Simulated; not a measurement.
# C₄H₉ClO: one molecule under many settings, part 2 of 2

Gaussian basis; the settings change from run to run.

## Step 7: r2SCAN0/cc-pVTZ-DK

This run has atoms shaken by 0.15 Å, D3(BJ) dispersion, high accuracy, the search for lower states set to off.

File in.yaml:

```yaml
crystal:
  periodic: [false, false, false]
  atoms:
    - {symbol: C, position_ang: [0.300848, -2.361656, -0.310631]}
    - {symbol: C, position_ang: [0.812577, -1.002350, -0.109968]}
    - {symbol: O, position_ang: [-0.642399, -0.061400, -0.656146]}
    - {symbol: C, position_ang: [-0.347656, 1.443590, -0.671464]}
    - {symbol: C, position_ang: [-0.551378, 1.750010, 0.791917]}
    - {symbol: Cl, position_ang: [-0.682179, 3.712242, 0.413630]}
    - {symbol: H, position_ang: [-0.664597, -2.781291, 0.394279]}
    - {symbol: H, position_ang: [0.202060, -2.880339, -1.048554]}
    - {symbol: H, position_ang: [1.386326, -2.747874, 0.043436]}
    - {symbol: H, position_ang: [0.847297, -0.513812, 1.107671]}
    - {symbol: H, position_ang: [1.744683, -0.752998, -0.708061]}
    - {symbol: H, position_ang: [0.537230, 1.488508, -1.026818]}
    - {symbol: H, position_ang: [-0.944929, 1.774557, -1.408148]}
    - {symbol: H, position_ang: [-0.159133, 1.617884, 1.478551]}
    - {symbol: H, position_ang: [-1.739407, 1.622107, 0.934754]}
basis:
  gaussian: {orbitals: cc-pVTZ-DK}
hamiltonian: {xc: {name: r2SCAN0}, dispersion: d3bj}
accuracy: high
scf: {lower_state_search: off}
output: {forces: true}
```

Command:

```bash
dft run in.yaml --threads 2 --pin off --events-out ev --progress --plain --max-ram 22528MiB --backend cuda --devices 0, --max-vram 18GiB
```

Log, shortened:

```text
Warning: the engine holds no damping parameters fitted to this dispersion correction and functional, so the run takes those fitted to r2scan0 beside the three-body term, which d3bj leaves out (hamiltonian.dispersion, under Limitations)
Functional definition: r2SCAN0
  name "r2SCAN0"
  cite "Bursch, Neugebauer, Ehlert & Grimme, J. Chem. Phys. 156, 134105 (2022) doi:10.1063/5.0086040"
  cite "Furness, Kaplan, Ning, Perdew & Sun, J. Phys. Chem. Lett. 11, 8208 (2020) doi:10.1021/acs.jpclett.0c02405"
  cite "Furness, Kaplan, Ning, Perdew & Sun, J. Phys. Chem. Lett. 11, 9248 (2020) doi:10.1021/acs.jpclett.0c03077"
  parent r2scan
[...]
5645 factors; integrals over basis functions are off by at most 2.4e-8 eV
[...]
mean field -18894.77626866 eV, -694.3702205340 hartree, gradient 7.0e-8 eV, S^2 0.000000; 0 other end points of the search recorded, 0 dependent functions left out
[...]
reference -18894.77626946 eV, -694.3702205633 hartree; 29, 29 occupied and 281, 281 virtual orbitals, 5645 factors
[...]
Atom 5 at    -0.682179     3.712242     0.413630 Å, force     0.469843    -0.688991     1.294947 eV/Å
Atom 6 at    -0.664597    -2.781291     0.394279 Å, force     3.223703     1.668567    -1.456241 eV/Å
Atom 7 at     0.202060    -2.880339    -1.048554 Å, force    -1.091759    -4.252278    -9.652871 eV/Å
Atom 8 at     1.386326    -2.747874     0.043436 Å, force    -2.359907    -0.661826     0.199243 eV/Å
Atom 9 at     0.847297    -0.513812     1.107671 Å, force     0.210063    -2.172423    -3.981979 eV/Å
Atom 10 at     1.744683    -0.752998    -0.708061 Å, force    -1.502875     0.013331     0.708857 eV/Å
Atom 11 at     0.537230     1.488508    -1.026818 Å, force     6.414655     0.891376    -1.815155 eV/Å
Atom 12 at    -0.944929     1.774557    -1.408148 Å, force    -2.802675     1.791557    -1.418846 eV/Å
Atom 13 at    -0.159133     1.617884     1.478551 Å, force    12.787236    -4.084214    19.654011 eV/Å
Atom 14 at    -1.739407     1.622107     0.934754 Å, force     3.102472    -0.110274     0.049751 eV/Å
Dipole moment:     0.462762    -0.746621     0.078344 e Å
Checks for a lower state left out: stability, starts, cluster_reference, orbital_swaps, neighbouring_geometries, increment
```

Run time: 12 s. Hardware: 1 × H100 (card shared with other runs) with 2 threads of AMD EPYC 7R13, shared host; peak host memory 1.4 GiB.

Largest force 29.659 eV/Å, dipole 4.24 D.

## Step 8: wB97M-V/def2-mTZVPP

File in.yaml:

```yaml
crystal:
  periodic: [false, false, false]
  atoms:
    - {symbol: C, position_ang: [0.446402, -2.343122, -0.071559]}
    - {symbol: C, position_ang: [0.664135, -0.853372, -0.015423]}
    - {symbol: O, position_ang: [-0.448278, -0.216684, -0.606024]}
    - {symbol: C, position_ang: [-0.351401, 1.181287, -0.659320]}
    - {symbol: C, position_ang: [-0.805375, 1.814932, 0.642585]}
    - {symbol: Cl, position_ang: [-0.701489, 3.587814, 0.523268]}
    - {symbol: H, position_ang: [-0.453725, -2.621279, 0.479904]}
    - {symbol: H, position_ang: [0.331385, -2.674553, -1.105215]}
    - {symbol: H, position_ang: [1.297389, -2.867102, 0.368682]}
    - {symbol: H, position_ang: [0.793291, -0.528409, 1.026755]}
    - {symbol: H, position_ang: [1.578368, -0.573158, -0.559437]}
    - {symbol: H, position_ang: [0.673043, 1.501418, -0.892090]}
    - {symbol: H, position_ang: [-1.000201, 1.520751, -1.469965]}
    - {symbol: H, position_ang: [-0.181470, 1.513867, 1.483039]}
    - {symbol: H, position_ang: [-1.842075, 1.557598, 0.854789]}
basis:
  gaussian: {orbitals: def2-mTZVPP}
hamiltonian: {xc: {name: wB97M-V}}
output: {forces: true}
```

Command:

```bash
dft run in.yaml --threads 2 --pin off --events-out ev --progress --plain --max-ram 22528MiB --backend cpu
```

Log, shortened:

```text
Functional definition: wB97M-V
  name "wB97M-V"
  cite "Mardirossian & Head-Gordon, J. Chem. Phys. 144, 214110 (2016) doi:10.1063/1.4952647"
  cite "Becke, J. Chem. Phys. 107, 8554 (1997) doi:10.1063/1.475007"
  cite "Vydrov & Van Voorhis, J. Chem. Phys. 133, 244103 (2010) doi:10.1063/1.3521275"
  # Of w^i u^j: cxij and so on, Table III.
[...]
  gx(w, u) = 1 - cx + cx01*u + cx10*w
  gss(w, u) = css00 + css04*u^4 + css10*w + css20*w^2 + css43*w^4*u^3
  gos(w, u) = cos00 + cos10*w + (cos20 + cos21*u)*w^2 + (cos60 + cos61*u)*w^6
[...]
      + integral(e_c_pw_mod_opposite_spin*gos(b97_w_opposite, b97_u_opposite)) + vv10(b, c)
1593 factors; integrals over basis functions are off by at most 1.3e-3 eV
381 factors; integrals over basis functions are off by at most 1.1e-5 eV
[...]
Atom 5 at    -0.701489     3.587814     0.523268 Å, force     0.030688     0.416754    -0.043195 eV/Å
Atom 6 at    -0.453725    -2.621279     0.479904 Å, force     0.027148     0.016142    -0.020033 eV/Å
Atom 7 at     0.331385    -2.674553    -1.105215 Å, force     0.001894     0.018901     0.033089 eV/Å
Atom 8 at     1.297389    -2.867102     0.368682 Å, force    -0.022697     0.013284    -0.011714 eV/Å
Atom 9 at     0.793291    -0.528409     1.026755 Å, force    -0.013900    -0.012355    -0.040066 eV/Å
Atom 10 at     1.578368    -0.573158    -0.559437 Å, force    -0.043193    -0.016058     0.014641 eV/Å
Atom 11 at     0.673043     1.501418    -0.892090 Å, force    -0.024624    -0.016753     0.001342 eV/Å
Atom 12 at    -1.000201     1.520751    -1.469965 Å, force     0.023009    -0.012057     0.026257 eV/Å
Atom 13 at    -0.181470     1.513867     1.483039 Å, force    -0.026423    -0.012439    -0.033986 eV/Å
Atom 14 at    -1.842075     1.557598     0.854789 Å, force     0.046132    -0.012090    -0.011352 eV/Å
Dipole moment:     0.208402    -0.335247     0.098385 e Å
```

Wall time 13 s (2 threads of AMD EPYC 7R13, shared host); peak memory 0.68 GiB.

Largest force 0.430 eV/Å, dipole 1.95 D.

## Step 9: wB97M-V/cc-pVDZ

Set apart from the defaults: relativity set to scalar.

in.yaml, as its differences from that of step 8:

```diff
@@ -19,4 +19,4 @@
 basis:
-  gaussian: {orbitals: def2-mTZVPP}
-hamiltonian: {xc: {name: wB97M-V}}
+  gaussian: {orbitals: cc-pVDZ}
+hamiltonian: {xc: {name: wB97M-V}, pseudopotentials: {relativity: scalar}}
 output: {forces: true}
```

The command is unchanged.

Log, shortened:

```text
Functional definition: wB97M-V
  name "wB97M-V"
  cite "Mardirossian & Head-Gordon, J. Chem. Phys. 144, 214110 (2016) doi:10.1063/1.4952647"
  cite "Becke, J. Chem. Phys. 107, 8554 (1997) doi:10.1063/1.475007"
  cite "Vydrov & Van Voorhis, J. Chem. Phys. 133, 244103 (2010) doi:10.1063/1.3521275"
  # Of w^i u^j: cxij and so on, Table III.
[...]
  gx(w, u) = 1 - cx + cx01*u + cx10*w
  gss(w, u) = css00 + css04*u^4 + css10*w + css20*w^2 + css43*w^4*u^3
  gos(w, u) = cos00 + cos10*w + (cos20 + cos21*u)*w^2 + (cos60 + cos61*u)*w^6
[...]
      + integral(e_c_pw_mod_opposite_spin*gos(b97_w_opposite, b97_u_opposite)) + vv10(b, c)
1230 factors; integrals over basis functions are off by at most 1.3e-3 eV
400 factors; integrals over basis functions are off by at most 5.0e-6 eV
[...]
Atom 5 at    -0.701489     3.587814     0.523268 Å, force     0.021536     0.385747    -0.017776 eV/Å
Atom 6 at    -0.453725    -2.621279     0.479904 Å, force    -0.219619    -0.055155     0.122371 eV/Å
Atom 7 at     0.331385    -2.674553    -1.105215 Å, force    -0.037320    -0.065900    -0.245486 eV/Å
Atom 8 at     1.297389    -2.867102     0.368682 Å, force     0.189705    -0.127912     0.098276 eV/Å
Atom 9 at     0.793291    -0.528409     1.026755 Å, force     0.055425     0.076339     0.243976 eV/Å
Atom 10 at     1.578368    -0.573158    -0.559437 Å, force     0.227546     0.061026    -0.103835 eV/Å
Atom 11 at     0.673043     1.501418    -0.892090 Å, force     0.239572     0.099687    -0.047148 eV/Å
Atom 12 at    -1.000201     1.520751    -1.469965 Å, force    -0.143804     0.079313    -0.177040 eV/Å
Atom 13 at    -0.181470     1.513867     1.483039 Å, force     0.144681    -0.095035     0.213571 eV/Å
Atom 14 at    -1.842075     1.557598     0.854789 Å, force    -0.245881    -0.096971     0.063198 eV/Å
Dipole moment:     0.179931    -0.327060     0.091611 e Å
```

It took 11 s on 2 threads of AMD EPYC 7R13, shared host; peak memory 0.52 GiB.

Largest force 0.387 eV/Å, dipole 1.85 D.

## Step 10: B97M-V/x2c-TZVPPall

This run has charge +1, multiplicity 2.

in.yaml, as its differences from that of step 9:

```diff
@@ -19,4 +19,6 @@
 basis:
-  gaussian: {orbitals: cc-pVDZ}
-hamiltonian: {xc: {name: wB97M-V}, pseudopotentials: {relativity: scalar}}
+  gaussian: {orbitals: x2c-TZVPPall}
+total_charge: 1
+magnetization: {spin_polarized: true, initial_magnetization: 1}
+hamiltonian: {xc: {name: B97M-V}}
 output: {forces: true}
```

Command:

```bash
dft run in.yaml --threads 2 --pin off --events-out ev --progress --plain --max-ram 22528MiB --backend cuda --devices 0, --max-vram 18GiB
```

Log, shortened:

```text
Functional definition: B97M-V
  name "B97M-V"
  cite "Mardirossian & Head-Gordon, J. Chem. Phys. 142, 074111 (2015) doi:10.1063/1.4907719"
  cite "Becke, J. Chem. Phys. 107, 8554 (1997) doi:10.1063/1.475007"
  cite "Vydrov & Van Voorhis, J. Chem. Phys. 133, 244103 (2010) doi:10.1063/1.3521275"
  # Of w^i u^j: cxij and so on, Table III.
[...]
  gx(w, u) = cx00 + cx01*u + cx02*u^2 + (cx10 + cx11*u)*w
  gss(w, u) = css00 + css02*u^2 + css10*w + (css32*w^3 + css42*w^4)*u^2
  gos(w, u) = cos00 + cos01*u + cos03*u^3 + cos10*w + cos32*w^3*u^2
[...]
      + integral(e_c_pw_mod_opposite_spin*gos(b97_w_opposite, b97_u_opposite)) + vv10(b, c)
1699 factors; their error is unknown
[...]
mean field -18895.44931790 eV, -694.3949546371 hartree, gradient 6.1e-6 eV, S^2 0.753167; 6 other end points of the search recorded, 0 dependent functions left out
[...]
Atom 5 at    -0.701489     3.587814     0.523268 Å, force     0.004830    -0.881999    -0.053621 eV/Å
Atom 6 at    -0.453725    -2.621279     0.479904 Å, force     0.206713    -0.004238    -0.113211 eV/Å
Atom 7 at     0.331385    -2.674553    -1.105215 Å, force     0.046748     0.068117     0.212988 eV/Å
Atom 8 at     1.297389    -2.867102     0.368682 Å, force    -0.214734     0.198476    -0.108354 eV/Å
Atom 9 at     0.793291    -0.528409     1.026755 Å, force    -0.108770     0.376067    -0.058611 eV/Å
Atom 10 at     1.578368    -0.573158    -0.559437 Å, force    -0.167734     0.329481     0.154371 eV/Å
Atom 11 at     0.673043     1.501418    -0.892090 Å, force    -0.265695    -0.257853     0.236010 eV/Å
Atom 12 at    -1.000201     1.520751    -1.469965 Å, force    -0.016756    -0.234809     0.288328 eV/Å
Atom 13 at    -0.181470     1.513867     1.483039 Å, force     0.150587    -0.020810    -0.243762 eV/Å
Atom 14 at    -1.842075     1.557598     0.854789 Å, force     0.209631     0.089106    -0.068355 eV/Å
Dipole moment:     0.269078    -0.437323     0.015183 e Å
```

Run time: 10 s. Hardware: 1 × H100 (card shared with other runs) with 2 threads of AMD EPYC 7R13, shared host; peak host memory 1.1 GiB.

Largest force 1.928 eV/Å, ⟨S²⟩ 0.753.

## Step 11: The runs in one table

```
              level  charge  multiplicity  geometry  functions  energy (eV)   time
        wB97/6-31G*       0             1   relaxed        112   -18862.802  4.8 s
    CCSD/def2-TZVPP       0             1    shaken        323   -18832.109    6 s
    wB97/def2-TZVPP       0             1   relaxed        323   -18866.255  3.1 s
       wB97/cc-pVTZ       0             1   relaxed        310   -18866.151  4.4 s
    BHLYP/def2-TZVP       0             1   relaxed        246   -18863.823  5.5 s
 r2SCAN0/cc-pVTZ-DK       0             1    shaken        310   -18894.877   12 s
wB97M-V/def2-mTZVPP       0             1   relaxed        172   -18863.082   13 s
    wB97M-V/cc-pVDZ       0             1   relaxed        133   -18897.560   11 s
B97M-V/x2c-TZVPPall       1             2   relaxed        323   -18895.449   10 s
```

## Step 12: Results

What follows sums up all 2 parts.

```
                                         quantity                      value
                                             runs                          9
                                         quickest     wB97/def2-TZVPP, 3.1 s
                                          slowest  wB97M-V/def2-mTZVPP, 13 s
spread of total energies, same state and geometry                    34.8 eV
                  dipole, same state and geometry             1.85 to 1.95 D
```

Run time spans a factor of 4, from wB97/def2-TZVPP to wB97M-V/def2-mTZVPP. The jobs differ in tasks and options as well as level. Total energies at one charge and spin differ by 35 eV between levels, so only differences within one level mean anything. Some of these runs are scalar-relativistic and others not, which shifts the totals of all-electron atoms past neon by eV; core potentials, where a basis has them, take the core out of the total altogether. At the PBE0-D4/def2-TZVP geometry and in the same state, runs without warnings or point charges leave forces up to 0.43 eV/Å (wB97M-V/def2-mTZVPP), against 29.7 eV/Å where the atoms were moved.
